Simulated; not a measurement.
# One shape, several levels: CS2 (carbon disulfide)

Wanted: a comparison of 6 runs (HF/STO-3G, HF/def2-SVP, PBE0/def2-SVP, B3LYP/6-31G*, PBE/aug-cc-pVDZ, r2SCAN/def2-TZVP) of CS2 (carbon disulfide). 

Program for the calculation: unnamed code.

6 further runs of the same task are left out: 2 for a known fault of the program, 2 that didn't finish, 2 set aside as unsound or not needed.

**What is known from experiment.**

Electron diffraction from laser-aligned molecules in a helium-seeded jet, at a rotational temperature near 30 K, gives a C–S distance of $1.53 \pm 0.03$ Å and an S–S distance of $3.11 \pm 0.03$ Å, consistent with the electronic ground state [1]. Twice the first equals the second within the errors, as a linear molecule requires.

Infrared spectroscopy places the antisymmetric stretch of $^{13}\mathrm{CS_2}$, formed in an irradiated ice of $^{13}\mathrm{C}^{18}\mathrm{O}$ and $\mathrm{CS_2}$ at 7 K, at $1468\ \mathrm{cm^{-1}}$ [2]. The heavier carbon alone lowers this mode by roughly $50\ \mathrm{cm^{-1}}$.

Ultraviolet absorption of jet-cooled vapour, quoted from earlier work, gives $392\ \mathrm{cm^{-1}}$ for the symmetric stretch and $426\ \mathrm{cm^{-1}}$ for the bend of the bent excited state $^1B_2(^1\Sigma_u^+)$ [3]. Quantum beats in time-resolved photoelectron imaging give level spacings of $386 \pm 17$ and $424 \pm 17\ \mathrm{cm^{-1}}$ for the same modes [3], in agreement with absorption. An earlier two-photon study put the antisymmetric stretch of this state at $1567\ \mathrm{cm^{-1}}$ [3]. This value needs caution: the same band was not observed in one-photon absorption, and it exceeds the ground-state value although excitation weakens the bonds.

Hard X-ray photoelectron spectroscopy of the gas reaches states with two 1s holes on one atom and an electron promoted to an empty orbital. Relative to the neutral ground state, a peak at about $639.0 \pm 0.7$ eV is essentially C $1s^{-2}(7\sigma_g^*)$, and one at about $5148.0 \pm 0.7$ eV is assigned to S $1s^{-2}(5\pi^*)$, though it may comprise two states [4]. For the sulphur state, relativity raises the energy by far more than the quoted uncertainty.

Sources

[1] "Imaging of Alignment, Deformation and Dissociation of CS2 Molecules using Ultrafast Electron Diffraction" (2014, arXiv:1410.6429)
[2] "Ice origins of OCS and chemistry of CS2-bearing ice mantles" (2024, arXiv:2410.07736)
[3] "Excited-State Dynamics of CS2 Studied by Photoelectron Imaging with a Time Resolution of 22 fs" (2011, doi:10.1002/asia.201100458)
[4] "Cationic double K-hole pre-edge states of CS2 and SF6" (2017, doi:10.1038/s41598-017-13607-6)

This is context; the session makes no direct comparison.

**1. Starting point**

CS2 has 3 atoms, charge 0, and is taken as a singlet. SMILES: `S=C=S`. Geometry: relaxed at PBE0-D4/def2-TZVP.

Bond lengths: S1–C2 1.548 Å, C2–S3 1.548 Å. Angles: S1–C2–S3 180.0°.

**2. Energy and gradient at HF/STO-3G (run 1)**

Input file in.yaml:

```yaml
crystal:
  periodic: [false, false, false]
  atoms:
    - {symbol: S, position_ang: [1.357000, -0.156000, 0.729100]}
    - {symbol: C, position_ang: [-0.000000, -0.000000, -0.000000]}
    - {symbol: S, position_ang: [-1.357000, 0.156000, -0.729100]}
basis:
  gaussian:
    orbitals: STO-3G
hamiltonian:
  xc: hf
accuracy: high
output: {forces: true, orbitals: {seedname: orbitals}}
```

On the command line:

```
dft run in.yaml --threads 1 --pin off --max-ram 2610MiB --events-out events.jsonl --progress --plain --runs-dir runs
```

What it wrote:

```text
Warning: RAYON_NUM_THREADS=1 ignored (pool sized by the plan → 1); use --threads N
Functional definition: HF
  name "HF"
  exchange = exact_x
  correlation = 0
399 factors; integrals over basis functions are off by at most 1.6e-8 eV
mean field evaluation 1: about -22411.9833 eV, gradient 3.0e1 eV
mean field evaluation 2: about -22412.0015 eV, gradient 3.0e1 eV
mean field evaluation 4: about -22414.6510 eV, gradient 9.7e-1 eV
mean field evaluation 8: about -22414.6531 eV, gradient 1.3e-6 eV
mean field -22414.65310123 eV, -823.7233082725 hartree, gradient 2.7e-8 eV, S^2 0.000000; 0 other end points of the search recorded, 0 dependent functions left out
the calculation of the forces begins
reference -22414.65310123 eV, -823.7233082725 hartree; 19, 19 occupied and 4, 4 virtual orbitals, 399 factors
Total energy: -22414.65310123 eV, -823.7233082725 hartree
Atom 0 at     1.357000    -0.156000     0.729100 Å, force    -0.979312     0.112581    -0.526173 eV/Å
Atom 1 at    -0.000000    -0.000000    -0.000000 Å, force     0.000000    -0.000000     0.000000 eV/Å
Atom 2 at    -1.357000     0.156000    -0.729100 Å, force     0.979312    -0.112581     0.526173 eV/Å
Dipole moment:    -0.000000     0.000000     0.000000 e Å
```

It took 0.22 s on 1 thread of Arm Neoverse V2, shared host.

**3. Energy and forces at HF/def2-SVP (run 2)**

Input file molecule.yaml:

```yaml
crystal:
  periodic: [false, false, false]
  atoms:
    - {symbol: S, position_ang: [1.357000, -0.156000, 0.729100]}
    - {symbol: C, position_ang: [-0.000000, -0.000000, -0.000000]}
    - {symbol: S, position_ang: [-1.357000, 0.156000, -0.729100]}
basis:
  gaussian: {orbitals: def2-SVP}
hamiltonian: {xc: hf}
accuracy: high
output: {forces: true, orbitals: {seedname: orbitals}}
```

On the command line:

```
dft run molecule.yaml --threads 1 --pin off --max-ram 2610MiB --events-out events.jsonl --progress --plain --runs-dir runs
```

What it wrote, cut to the lines that bear on the results:

```text
Warning: RAYON_NUM_THREADS=1 ignored (pool sized by the plan → 1); use --threads N
[... 2 set-up lines as earlier in the session ...]
[...]
897 factors; integrals over basis functions are off by at most 4.0e-9 eV
[...]
mean field -22657.19861600 eV, -832.6366915373 hartree, gradient 1.4e-8 eV, S^2 0.000000; 0 other end points of the search recorded, 0 dependent functions left out
[...]
reference -22657.19861600 eV, -832.6366915373 hartree; 19, 19 occupied and 31, 31 virtual orbitals, 897 factors
Total energy: -22657.19861600 eV, -832.6366915373 hartree
Atom 0 at     1.357000    -0.156000     0.729100 Å, force    -0.233791     0.026876    -0.125613 eV/Å
Atom 1 at    -0.000000    -0.000000    -0.000000 Å, force    -0.000000     0.000000    -0.000000 eV/Å
Atom 2 at    -1.357000     0.156000    -0.729100 Å, force     0.233791    -0.026876     0.125613 eV/Å
Dipole moment:    -0.000000    -0.000000    -0.000000 e Å
```

Wall time 0.66 s (1 thread of Arm Neoverse V2, shared host).

**4. Energy and gradient at PBE0/def2-SVP (run 3)**

Input file input.yaml:

```yaml
crystal:
  periodic: [false, false, false]
  atoms:
    - symbol: S
      position_ang: [1.357000, -0.156000, 0.729100]
    - symbol: C
      position_ang: [-0.000000, -0.000000, -0.000000]
    - symbol: S
      position_ang: [-1.357000, 0.156000, -0.729100]
basis:
  gaussian: {orbitals: def2-SVP}
output: {forces: true, orbitals: {seedname: orbitals}}
hamiltonian: {xc: pbe0}
accuracy: high
```

On the command line:

```
dft run input.yaml --threads 1 --pin off --max-ram 2610MiB --events-out events.jsonl --progress --plain --runs-dir runs
```

What it wrote, cut to the lines that bear on the results:

```text
Warning: RAYON_NUM_THREADS=1 ignored (pool sized by the plan → 1); use --threads N
Functional definition: PBE0
  name "PBE0"
[...]
897 factors; integrals over basis functions are off by at most 4.0e-9 eV
[...]
mean field -22691.24540437 eV, -833.8878879320 hartree, gradient 1.6e-8 eV, S^2 0.000000; 0 other end points of the search recorded, 0 dependent functions left out
[...]
reference -22691.24540576 eV, -833.8878879831 hartree; 19, 19 occupied and 31, 31 virtual orbitals, 897 factors
Total energy: -22691.24540576 eV, -833.8878879831 hartree
Atom 0 at     1.357000    -0.156000     0.729100 Å, force     0.397302    -0.045674     0.213466 eV/Å
Atom 1 at    -0.000000    -0.000000    -0.000000 Å, force     0.000000    -0.000000     0.000000 eV/Å
Atom 2 at    -1.357000     0.156000    -0.729100 Å, force    -0.397302     0.045674    -0.213466 eV/Å
Dipole moment:    -0.000000    -0.000000    -0.000000 e Å
```

Run time: 2.2 s. Hardware: 1 thread of Arm Neoverse V2, shared host.

Runs 4 to 5 aren't shown in full; the table further down has their settings and results.

**5. Energy and gradient at r2SCAN/def2-TZVP (run 6)**

Input file molecule.yaml:

```yaml
crystal:
  periodic: [false, false, false]
  atoms:
    - symbol: S
      position_ang: [1.357000, -0.156000, 0.729100]
    - symbol: C
      position_ang: [-0.000000, -0.000000, -0.000000]
    - symbol: S
      position_ang: [-1.357000, 0.156000, -0.729100]
basis:
  gaussian:
    orbitals: def2-TZVP
accuracy: high
total_charge: 0
hamiltonian:
  xc: r2scan
output: {forces: true, orbitals: {seedname: orbitals}}
```

On the command line:

```
dft run molecule.yaml --threads 1 --pin off --max-ram 2610MiB --events-out events.jsonl --progress --plain --runs-dir runs
```

What it wrote, cut to the lines that bear on the results:

```text
Warning: RAYON_NUM_THREADS=1 ignored (pool sized by the plan → 1); use --threads N
Functional definition: r2SCAN
  name "r2SCAN"
[...]
1495 factors; integrals over basis functions are off by at most 4.1e-9 eV
[...]
mean field -22706.83302752 eV, -834.4607225173 hartree, gradient 1.3e-8 eV, S^2 0.000000; 0 other end points of the search recorded, 0 dependent functions left out
[...]
reference -22706.83302799 eV, -834.4607225344 hartree; 19, 19 occupied and 86, 86 virtual orbitals, 1495 factors
Total energy: -22706.83302799 eV, -834.4607225344 hartree
Atom 0 at     1.357000    -0.156000     0.729100 Å, force     0.202470    -0.023276     0.108785 eV/Å
Atom 1 at    -0.000000    -0.000000    -0.000000 Å, force    -0.000000     0.000000    -0.000000 eV/Å
Atom 2 at    -1.357000     0.156000    -0.729100 Å, force    -0.202470     0.023276    -0.108785 eV/Å
Dipole moment:    -0.000000     0.000000    -0.000000 e Å
```

Wall time 9.6 s (1 thread of Arm Neoverse V2, shared host); peak memory 0.23 GiB.

**6. The series**

```
run                               level  Cartesian functions  energy (Eh)  dipole moment (D)  HOMO energy (eV)  LUMO energy (eV)  wall time
  1                           HF/STO-3G                   no  -823.723308               0.00             -6.34              6.62     0.22 s
  2                         HF/def2-SVP                   no  -832.636692               0.00            -10.07              1.74     0.66 s
  3                       PBE0/def2-SVP                   no  -833.887888               0.00             -7.79             -1.74      2.2 s
  4  B3LYP/6-31G* (Cartesian functions)                  yes  -834.488427               0.00             -7.55             -1.96        3 s
  5                     PBE/aug-cc-pVDZ                   no  -834.122515               0.00             -6.84             -2.74      4.2 s
  6                    r2SCAN/def2-TZVP                   no  -834.460723               0.00             -7.03             -2.65      9.6 s
```

**7. Results**

| quantity | value |
| --- | --- |
| run 6: total energy | -834.46072 Eh |
| run 6: dipole moment | 0.00 D |
| run 6: HOMO energy | -7.03 eV |
| run 6: LUMO energy | -2.65 eV |
| run 6: HOMO–LUMO gap | 4.38 eV |
| run 6: largest force on an atom | 0.231 eV/Å |

The HOMO–LUMO gap runs from 4.10 eV (PBE/aug-cc-pVDZ) to 12.96 eV (HF/STO-3G). The two ends differ in method and basis. Totals of different functionals can't be ranked against each other. In run 1 the basis is minimal, so the values are rough. All runs together took 20 s, the longest 9.6 s.
